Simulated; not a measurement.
# Isobutene (C4H8): single points with varied inputs, part 2 of 2

Gaussian basis; the settings change from run to run. Earlier steps stand in the parts before.

## (7) SVWN5/def2-SVP

File in.yaml:

```yaml
crystal:
  periodic: [false, false, false]
  atoms:
    - {symbol: C, position_ang: [-0.575114, 1.411342, -0.251052]}
    - {symbol: C, position_ang: [-0.080085, 0.196963, -0.034982]}
    - {symbol: C, position_ang: [0.053977, -0.375310, 1.340418]}
    - {symbol: C, position_ang: [0.378722, -0.686194, -1.151557]}
    - {symbol: H, position_ang: [-0.666807, 1.814659, -1.253615]}
    - {symbol: H, position_ang: [-0.904812, 2.041637, 0.567627]}
    - {symbol: H, position_ang: [-0.512766, -1.308241, 1.430062]}
    - {symbol: H, position_ang: [-0.300392, 0.317367, 2.104597]}
    - {symbol: H, position_ang: [1.098335, -0.624165, 1.557215]}
    - {symbol: H, position_ang: [-0.183499, -1.626141, -1.159238]}
    - {symbol: H, position_ang: [0.259615, -0.206273, -2.123572]}
    - {symbol: H, position_ang: [1.432845, -0.955635, -1.025912]}
basis:
  gaussian: {orbitals: def2-SVP}
hamiltonian: {xc: {name: SVWN5}}
output: {forces: true}
```

On the command line:

```console
> dft run in.yaml --threads 2 --pin off --events-out ev --progress --plain --max-ram 32768MiB --backend cpu
```

Log, shortened:

```text
Functional definition: SVWN5
  name "SVWN5"
  cite "Dirac, Proc. Camb. Phil. Soc. 26, 376 (1930) doi:10.1017/S0305004100016108"
  cite "Slater, Phys. Rev. 81, 385 (1951) doi:10.1103/PhysRev.81.385"
  cite "Vosko, Wilk & Nusair, Can. J. Phys. 58, 1200 (1980) doi:10.1139/p80-159"
[...]
1096 factors; their error is unknown
[...]
mean field -4234.22727536 eV, -155.6049823073 hartree, gradient 9.1e-6 eV, S^2 0.000000; 0 other end points of the search recorded, 0 dependent functions left out
[...]
reference -4234.22730304 eV, -155.6049833243 hartree; 16, 16 occupied and 80, 80 virtual orbitals, 1096 factors
Total energy: -4234.22730304 eV, -155.6049833243 hartree
Atom 0 at    -0.575114     1.411342    -0.251052 Å, force    -0.009815     0.025643    -0.003966 eV/Å
Atom 1 at    -0.080085     0.196963    -0.034982 Å, force     0.301729    -0.741455     0.131774 eV/Å
Atom 2 at     0.053977    -0.375310     1.340418 Å, force    -0.076879     0.318549    -0.744171 eV/Å
Atom 3 at     0.378722    -0.686194    -1.151557 Å, force    -0.251270     0.487045     0.600940 eV/Å
Atom 4 at    -0.666807     1.814659    -1.253615 Å, force    -0.047589     0.235015    -0.651600 eV/Å
Atom 5 at    -0.904812     2.041637     0.567627 Å, force    -0.204366     0.383508     0.541506 eV/Å
Atom 6 at    -0.512766    -1.308241     1.430062 Å, force    -0.294686    -0.525088     0.052663 eV/Å
Atom 7 at    -0.300392     0.317367     2.104597 Å, force    -0.203401     0.397981     0.439192 eV/Å
Atom 8 at     1.098335    -0.624165     1.557215 Å, force     0.570671    -0.158248     0.121256 eV/Å
Atom 9 at    -0.183499    -1.626141    -1.159238 Å, force    -0.291370    -0.529433     0.000613 eV/Å
Atom 10 at     0.259615    -0.206273    -2.123572 Å, force    -0.069085     0.274966    -0.559333 eV/Å
Atom 11 at     1.432845    -0.955635    -1.025912 Å, force     0.576061    -0.168483     0.071126 eV/Å
Dipole moment:     0.051582    -0.127146     0.022587 e Å
```

It took 1.3 s on 2 threads, shared host.

Largest force 0.813 eV/Å, dipole 0.67 D.

## (8) wB97/def2-mTZVPP

This run has multiplicity 3, the search for lower states set to light.

in.yaml: that of step 7 with these lines changed.

```diff
@@ -16,4 +16,6 @@
 basis:
-  gaussian: {orbitals: def2-SVP}
-hamiltonian: {xc: {name: SVWN5}}
+  gaussian: {orbitals: def2-mTZVPP}
+magnetization: {spin_polarized: true, initial_magnetization: 2}
+hamiltonian: {xc: {name: wB97}}
+scf: {lower_state_search: light}
 output: {forces: true}
```

The command is unchanged.

Log, shortened:

```text
Functional definition: wB97
  name "wB97"
  cite "Chai & Head-Gordon, J. Chem. Phys. 128, 084106 (2008) doi:10.1063/1.2834918"
  cite "Becke, J. Chem. Phys. 107, 8554 (1997) doi:10.1063/1.475007"
[...]
  # The coefficients of nought are those of the uniform gas.
[...]
      + integral(e_c_pw_opposite_spin*poly(b97_u_opposite, 1, cos1, cos2, cos3, cos4))
1200 factors; their error is unknown
364 factors; integrals over basis functions are off by at most 2.8e-5 eV
[...]
mean field -4274.22302912 eV, -157.0747991476 hartree, gradient 1.9e-5 eV, S^2 2.008016; 0 other end points of the search recorded, 0 dependent functions left out
[...]
reference -4274.22302213 eV, -157.0747988909 hartree; 17, 15 occupied and 99, 101 virtual orbitals, 1200 factors
Total energy: -4274.22302213 eV, -157.0747988909 hartree
[...]
Atom 2 at     0.053977    -0.375310     1.340418 Å, force    -0.086188     0.291589    -0.476911 eV/Å
Atom 3 at     0.378722    -0.686194    -1.151557 Å, force    -0.193228     0.396536     0.354734 eV/Å
Atom 4 at    -0.666807     1.814659    -1.253615 Å, force    -0.051984     0.115071     0.043255 eV/Å
Atom 5 at    -0.904812     2.041637     0.567627 Å, force    -0.035560     0.099734    -0.081532 eV/Å
Atom 6 at    -0.512766    -1.308241     1.430062 Å, force    -0.076679    -0.178137     0.121619 eV/Å
Atom 7 at    -0.300392     0.317367     2.104597 Å, force    -0.023666     0.034820     0.112412 eV/Å
Atom 8 at     1.098335    -0.624165     1.557215 Å, force     0.164920    -0.076208     0.142534 eV/Å
Atom 9 at    -0.183499    -1.626141    -1.159238 Å, force    -0.051285    -0.206143    -0.093435 eV/Å
Atom 10 at     0.259615    -0.206273    -2.123572 Å, force     0.007369     0.005746    -0.120434 eV/Å
Atom 11 at     1.432845    -0.955635    -1.025912 Å, force     0.189681    -0.103827    -0.070332 eV/Å
Dipole moment:     0.030756    -0.075780     0.013468 e Å
```

It took 9.6 s on 2 threads, shared host.

Largest force 10.515 eV/Å, dipole 0.40 D, ⟨S²⟩ 2.008.

## (9) B3LYP5/6-31++G**

in.yaml: that of step 8 with these lines changed.

```diff
@@ -16,6 +16,4 @@
 basis:
-  gaussian: {orbitals: def2-mTZVPP}
-magnetization: {spin_polarized: true, initial_magnetization: 2}
-hamiltonian: {xc: {name: wB97}}
-scf: {lower_state_search: light}
+  gaussian: {orbitals: "6-31++G**"}
+hamiltonian: {xc: {name: B3LYP5}}
 output: {forces: true}
```

The command is unchanged.

Log, shortened:

```text
Functional definition: B3LYP5
  name "B3LYP5"
  cite "Stephens, Devlin, Chabalowski & Frisch, J. Phys. Chem. 98, 11623 (1994) doi:10.1021/j100096a001"
  cite "Becke, Phys. Rev. A 38, 3098 (1988) doi:10.1103/PhysRevA.38.3098"
  cite "Lee, Yang & Parr, Phys. Rev. B 37, 785 (1988) doi:10.1103/PhysRevB.37.785"
  cite "Vosko, Wilk & Nusair, Can. J. Phys. 58, 1200 (1980) doi:10.1139/p80-159"
[...]
1133 factors; integrals over basis functions are off by at most 1.1e-3 eV
[...]
mean field -4275.68469080 eV, -157.1285142235 hartree, gradient 2.4e-5 eV, S^2 0.000000; 0 other end points of the search recorded, 0 dependent functions left out
[...]
reference -4275.68503139 eV, -157.1285267401 hartree; 16, 16 occupied and 108, 108 virtual orbitals, 1133 factors
Total energy: -4275.68503139 eV, -157.1285267401 hartree
[...]
Atom 2 at     0.053977    -0.375310     1.340418 Å, force     0.027317    -0.107799     0.234287 eV/Å
Atom 3 at     0.378722    -0.686194    -1.151557 Å, force     0.081431    -0.160019    -0.186793 eV/Å
Atom 4 at    -0.666807     1.814659    -1.253615 Å, force    -0.022987     0.069243    -0.072140 eV/Å
Atom 5 at    -0.904812     2.041637     0.567627 Å, force    -0.039136     0.083646     0.044903 eV/Å
Atom 6 at    -0.512766    -1.308241     1.430062 Å, force    -0.058662    -0.094948     0.038503 eV/Å
Atom 7 at    -0.300392     0.317367     2.104597 Å, force    -0.028860     0.049323     0.101188 eV/Å
Atom 8 at     1.098335    -0.624165     1.557215 Å, force     0.102804    -0.027072     0.051677 eV/Å
Atom 9 at    -0.183499    -1.626141    -1.159238 Å, force    -0.049482    -0.103423    -0.027715 eV/Å
Atom 10 at     0.259615    -0.206273    -2.123572 Å, force    -0.000379     0.022198    -0.114722 eV/Å
Atom 11 at     1.432845    -0.955635    -1.025912 Å, force     0.111546    -0.035079    -0.015660 eV/Å
Dipole moment:     0.045490    -0.112066     0.019914 e Å
```

It took 4.8 s on 2 threads, shared host.

Largest force 0.578 eV/Å, dipole 0.59 D.

## (10) CAM-B3LYP/STO-3G

This run has density fitting with def2-universal-jkfit, finite nuclei, D3(BJ) dispersion, high accuracy, the search for lower states set to full.

in.yaml: that of step 9 with these lines changed.

```diff
@@ -16,4 +16,6 @@
 basis:
-  gaussian: {orbitals: "6-31++G**"}
-hamiltonian: {xc: {name: B3LYP5}}
+  gaussian: {orbitals: STO-3G, fitting: {mean_field: def2-universal-jkfit}, nuclear_model: gaussian}
+hamiltonian: {xc: {name: CAM-B3LYP}, dispersion: d3bj}
+accuracy: high
+scf: {lower_state_search: full}
 output: {forces: true}
```

The command is unchanged.

Log, shortened:

```text
Functional definition: CAM-B3LYP
  name "CAM-B3LYP"
  cite "Yanai, Tew & Handy, Chem. Phys. Lett. 393, 51 (2004) doi:10.1016/j.cplett.2004.06.011"
  cite "Iikura, Tsuneda, Yanai & Hirao, J. Chem. Phys. 115, 3540 (2001) doi:10.1063/1.1383587"
  cite "Becke, Phys. Rev. A 38, 3098 (1988) doi:10.1103/PhysRevA.38.3098"
  cite "Lee, Yang & Parr, Phys. Rev. B 37, 785 (1988) doi:10.1103/PhysRevB.37.785"
  cite "Vosko, Wilk & Nusair, Can. J. Phys. 58, 1200 (1980) doi:10.1139/p80-159"
[...]
  # Exact exchange under (alpha + beta erf(omega r))/r, Becke's under what is left of 1/r.
[...]
444 factors; integrals over basis functions are off by at most 3.8e-3 eV
444 factors; integrals over basis functions are off by at most 2.0e-9 eV
[...]
mean field -4223.72036772 eV, -155.2188605733 hartree, gradient 4.5e-8 eV, S^2 0.000000; 0 other end points of the search recorded, 0 dependent functions left out
[...]
Atom 2 at     0.053977    -0.375310     1.340418 Å, force     0.154236    -0.551686     1.011869 eV/Å
Atom 3 at     0.378722    -0.686194    -1.151557 Å, force     0.385284    -0.774627    -0.776190 eV/Å
Atom 4 at    -0.666807     1.814659    -1.253615 Å, force    -0.047007     0.163631    -0.277245 eV/Å
Atom 5 at    -0.904812     2.041637     0.567627 Å, force    -0.110769     0.224187     0.208189 eV/Å
Atom 6 at    -0.512766    -1.308241     1.430062 Å, force    -0.141264    -0.139288     0.006435 eV/Å
Atom 7 at    -0.300392     0.317367     2.104597 Å, force    -0.080018     0.164659     0.130506 eV/Å
Atom 8 at     1.098335    -0.624165     1.557215 Å, force     0.195720     0.002856     0.034106 eV/Å
Atom 9 at    -0.183499    -1.626141    -1.159238 Å, force    -0.139312    -0.141059    -0.009090 eV/Å
Atom 10 at     0.259615    -0.206273    -2.123572 Å, force    -0.037633     0.125775    -0.183004 eV/Å
Atom 11 at     1.432845    -0.955635    -1.025912 Å, force     0.197516     0.000508     0.018361 eV/Å
Dipole moment:     0.034116    -0.084048     0.014929 e Å
```

Wall time 2.4 s (2 threads, shared host).

Largest force 1.163 eV/Å, dipole 0.44 D.

## (11) All runs side by side

```tsv
level	charge	multiplicity	geometry	functions	energy (eV)	time
RPBE/cc-pVTZ-DK	0	1	shaken	232	-4272.062	3.8 s
wB97M-V/def2-TZVPD	1	2	relaxed	220	-4267.949	20 s
r2SCAN/x2c-TZVPPall	1	2	relaxed	236	-4269.598	11 s
PBE0-DH/def2-TZVPP	0	1	relaxed	236	-4274.712	7.5 s
PBE0/cc-pVTZ	0	1	relaxed	232	-4274.326	36 s
SVWN5/def2-SVP	0	1	relaxed	96	-4234.227	1.3 s
wB97/def2-mTZVPP	0	3	relaxed	116	-4274.223	9.6 s
B3LYP5/6-31++G**	0	1	relaxed	124	-4275.685	4.8 s
CAM-B3LYP/STO-3G	0	1	relaxed	28	-4223.875	2.4 s
```

## (12) What came out

This closing draws on all 2 parts.

| quantity | value |
| --- | --- |
| runs | 9 |
| quickest | SVWN5/def2-SVP, 1.3 s |
| slowest | PBE0/cc-pVTZ, 36 s |
| spread of total energies, same state and geometry | 51.8 eV |
| dipole, same state and geometry | 0.44 to 0.67 D |

**Reading.** Run time spans a factor of 28, from SVWN5/def2-SVP to PBE0/cc-pVTZ. The jobs differ in tasks and options as well as level. Total energies at one charge and spin differ by 52 eV between levels, so only differences within one level mean anything. At the PBE0-D4/def2-TZVP geometry and in the same state, runs without warnings or point charges leave forces up to 1.16 eV/Å (CAM-B3LYP/STO-3G). At that geometry and state the dipole changes by 51 % between the lowest and highest value.
